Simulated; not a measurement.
In the unnamed program at the r²SCAN+D4 level (PAW), P in the black phosphorus structure (Cmce) relaxes to a = 3.298 Å, b = 10.688 Å, c = 4.473 Å. P has 3 nearest neighbours from 2.21 Å (trigonal pyramidal).

Electronic character: no gap, with almost no states at the Fermi level (zero-gap or semimetallic). HSE06 on the same cell gives 0.44 eV (a hybrid on a coarse mesh can open a false gap in a semimetal).

The bulk modulus is 23.4 GPa. The highest mode at Γ lies at 479 cm^-1.

Measured, for comparison: gap (eV) 0.35 [temperature not stated; as given in arXiv:1807.05623] against 0.00; V (Å³/atom) 18.97 [temperature not stated; as given in S. Appalakondaiah, G. Vaitheeswaran, S. Lebègue et al., Physical Review B (2012), arXiv:1211.3512] against 19.71; B₀ (GPa) 29.8 [room temperature; as given in Hermann Muhammad, Mohamed Mezouar, Gaston Garbarino et al., Nanoscale (2024), arXiv:2307.07533] against 23.4. The calculation is for a static lattice.

The cell was relaxed with r²SCAN+D4 under the symmetry of its start; of distortions, only those at the zone centre were tested. As this level gives no gap, phonon frequencies hold no LO–TO term and depend on the k-mesh and smearing (Fermi–Dirac, 0.1 eV here).

Potentials: the later of the program's two PAW sets.
